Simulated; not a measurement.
According to the unnamed program at the r²SCAN level (PAW), SnTe in the rock salt structure (Fm-3m) relaxes to a = 6.376 Å. Sn has 6 nearest neighbours from 3.19 Å (octahedral); Te has 6 nearest neighbours from 3.19 Å (octahedral). Against the elements it lies at -0.26 eV/atom, with no fitted shifts.

It is gapped at this level: 0.14 eV (direct). The valence maximum lies at L and the conduction minimum at L (4 equivalent valleys).

Measured, for comparison: gap (eV) 0.30 [bulk gap, ARPES or transport; 0 K or low temperature; 4 K; as given in Yoichi Ando, Journal of the Physical Society of Japan (2013), arXiv:1304.5693] against 0.14 (no spin–orbit coupling); a (Å) 6.316 [room temperature; as given in Ayanesh Maiti, Ankita Singh, Kartik K. Iyer et al., Applied Physics Letters (2022), arXiv:2109.01420] against 6.376; ΔH_f (eV/atom) -0.31 [room temperature; 298 K; as given in Amanda Wang, Ryan Kingsbury, Matthew McDermott et al., Scientific Reports (2021), doi:10.1038/s41598-021-94550-5] against -0.26. The calculation is for a static lattice.

Symmetry was held in the r²SCAN relaxation. The references are the lowest solids computed at this level, not always the standard phases. Spin–orbit coupling is left out wherever it is not named.

Potentials: the earlier of the program's two PAW sets. The files were generated under PBE; for other functionals the program regenerates the frozen cores, and for LDA and PBEsol the local potential too.
